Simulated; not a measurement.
In PBE (plane waves, PAW), SnTe in the rock salt structure (Fm-3m) relaxes to a = 6.410 Å. Sn has 6 nearest neighbours from 3.20 Å (octahedral); Te has 6 nearest neighbours from 3.20 Å (octahedral). Its formation energy from the elements is -0.29 eV/atom, with no fitted shifts.

The Kohn–Sham gap is 0.05 eV (direct). The valence maximum lies at L and the conduction minimum at L (4 equivalent valleys).

Measured, for comparison: gap (eV) 0.30 [bulk gap, ARPES or transport; 0 K or low temperature; 4 K; as given in Yoichi Ando, Journal of the Physical Society of Japan (2013), arXiv:1304.5693] against 0.05 (no spin–orbit coupling); a (Å) 6.316 [room temperature; as given in Ayanesh Maiti, Ankita Singh, Kartik K. Iyer et al., Applied Physics Letters (2022), arXiv:2109.01420] against 6.410; ΔH_f (eV/atom) -0.31 [room temperature; 298 K; as given in Amanda Wang, Ryan Kingsbury, Matthew McDermott et al., Scientific Reports (2021), doi:10.1038/s41598-021-94550-5] against -0.29. The calculation is for a static lattice.

Symmetry was held in the PBE relaxation. The references are the lowest solids computed at this level, not always the standard phases. Scalar-relativistic: spin–orbit coupling is off unless named, which matters more the heavier the elements.

Potentials: the earlier of the program's two PAW sets.
